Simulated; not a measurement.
## Cohesive energy of fcc Ni: levels of theory against measurement

Reference value: 4.48 eV/atom (measured, static lattice: zero-point vibration energy added; as tabulated in Mejia-Rodriguez and Trickey (2018), arXiv:1807.09216).

Question: Which of these levels comes closest to the reference?
A. LDA
B. PBEsol
C. PBE
D. r²SCAN

Answer: D, r²SCAN

```csv
level (code),value (eV/atom),cell (Å³/atom),error (eV/atom)
LDA,6.09,10.03,+1.61
PBE,4.76,10.89,+0.28
PBEsol,5.47,10.38,+0.99
r²SCAN,4.65,10.52,+0.17
```

Of the ranked levels r²SCAN (+0.17 eV/atom) comes nearest. Farthest off among them: LDA (+1.61 eV/atom). Within 0.5 eV/atom: PBE, r²SCAN. All 4 levels lie above the reference. LDA's large miss is its well-known overbinding of transition metals.

Free atoms are spin-polarised, in the lowest state found; at levels without +SOC their spin–orbit coupling is left out. Spin-polarised runs: LDA (parallel moments), PBE (parallel moments), PBEsol (parallel moments), r²SCAN (parallel moments). Each level is taken at its own relaxed cell. Cutoffs differ between the levels. The program's density-functional and Hartree–Fock values are scalar-relativistic unless marked +SOC, with PAW data made under PBE.

Differences are worked out from the printed values.
